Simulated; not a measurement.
# NH₃ (triplet): trial inputs and their diagnosis at distance H1–H2 along a hydrogen transfer = 0.820 Å

1 input is run for NH₃ (triplet) as typed; the log has to tell whether the result can be used and what must change.

Computed with an electronic-structure code, Gaussian basis. Level: the settings change from run to run.

6 further runs of the same task are left out: 6 that didn't finish.

## 1. The geometry

The geometry derives from fragments relaxed apart (PBE0/def2-TZVP) and kept rigid, so it is no stationary point. A hydrogen atom is moved between rigid fragments.

4 atoms, charge 0, spin multiplicity 3.

Atoms are counted from 1 here; the program's logs count them from 0.

Bond lengths: H1–H2 0.820 Å, N3–H4 1.040 Å.

## 2. Attempt 1

The input, in.yaml:

```yaml
crystal:
  periodic: [false, false, false]
  atoms:
    - {symbol: H, position_ang: [-2.101907, 0.059434, 0.000000]}
    - {symbol: H, position_ang: [-1.281907, 0.059434, 0.000000]}
    - {symbol: N, position_ang: [0.209093, 0.059434, 0.000000]}
    - {symbol: H, position_ang: [0.478175, -0.944792, 0.000000]}
basis:
  gaussian: {orbitals: 6-31G}
magnetization: {spin_polarized: false, initial_magnetization: 2}
correlation: {method: fic_mrcisd_q, electrons: all, active_space: {window: {electrons: 4, orbitals: 4}, states: [{multiplicity: 3, irrep: 12, weights: [1]}]}}
```

The run is started by

```sh
> dft run in.yaml --threads 1 --pin off --events-out ev --progress --plain --max-ram 2393MiB
```

What it wrote:

```text
Functional definition: HF
  name "HF"
  cite "Fock, Z. Phys. 61, 126 (1930) doi:10.1007/BF01340294"
  parent pbe
  exchange = exact_x
  correlation = 0
336 factors; integrals over basis functions are off by at most 4.7e-8 eV
mean field evaluation 1: about -1523.7730 eV, gradient 1.0e1 eV
mean field evaluation 2: about -1523.7721 eV, gradient 1.0e1 eV
mean field evaluation 4: about -1524.6272 eV, gradient 1.6e0 eV
mean field evaluation 8: about -1524.6500 eV, gradient 1.1e-3 eV
mean field -1524.65001395 eV, -56.0298545677 hartree, gradient 8.4e-6 eV, S^2 2.000000; 0 other end points of the search recorded, 0 dependent functions left out
reference -1524.65001395 eV, -56.0298545677 hartree; 6, 4 occupied and 9, 11 virtual orbitals, 336 factors
Error: the irrep 12 is not accepted for these orbitals, which take A', A'', or 1 to 2
```

Run time: 0.06 s. Hardware: 1 thread of Arm Neoverse V2, shared host.

**Diagnosis.** The run stopped with an error. The symmetry label isn't in the molecule's group. Cure: name an irrep that the log lists.

## 3. Summary

```csv
attempt,level,ended,cause,time
1,"MRCISD+Q(4,4)/6-31G",stopped by an error,the symmetry label isn't in the molecule's group,0.06 s
```

1 stopped by an error.
